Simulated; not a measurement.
PtS$_{2}$:
```
CELL_PARAMETERS angstrom
      3.56220     0.00000     0.00000
     -1.78110     3.08496     0.00000
      0.00000     0.00000     4.52753
ATOMIC_POSITIONS crystal
  Pt 0.00000 0.00000 0.00000
  S  0.33333 0.66667 0.26221
  S  0.66667 0.33333 0.73779
```

Relaxed with LDA. Special points in fractions of this cell's reciprocal vectors: Γ (0.000, 0.000, 0.000); M (0.500, 0.000, 0.000); K (0.333, 0.333, 0.000); A (0.000, 0.000, 0.500); L (0.500, 0.000, 0.500); H (0.333, 0.333, 0.500).

Task: List the band energies nearest the Fermi level at these points for DFT-LDA with PAW potentials.

Result: In eV from the Fermi level; about four levels below and three above (degenerate sets whole), none deeper than 8.9 eV; points with the same levels are listed once.

```csv
k,below,above
Γ,-4.36 -4.36 -2.47 -1.59 -1.59,0.24 1.11 1.11
M,-4.19 -3.68 -3.60 -3.00,0.74 2.50 5.33
K,-4.13 -2.72 -1.92 -1.92,0.20 0.20 4.34
A,-3.38 -2.23 -2.23 -1.45,2.43 2.43 5.25
L,-3.72 -3.72 -3.31 -3.22 -1.43,0.70 1.71 4.64
H,-4.78 -4.78 -3.88 -2.61 -2.61,2.21 2.21 6.84
```

Space group P-3m1 (CdI2 type). The LDA relaxation kept the symmetry of its start; phonons on a q-mesh show no instability. No spin polarisation was allowed. A crystal of weakly bound layers computed without a dispersion correction: the cell and the soft elastic constants depend strongly on that. The measured gap is 0.70 eV (bulk, cited; temperature not stated; as given in Two-dimensional noble-metal chalcogenides and phosphochalcogenides, Angew. Chem. Int. Ed. (2020), anie201914886, PMC7463173), which this level misses. The Fermi level of a semimetal is unsure by some 0.05 eV on such meshes. Scalar-relativistic: spin–orbit coupling is off unless named, which matters more the heavier the elements.

Potentials: the later of the program's two PAW sets.
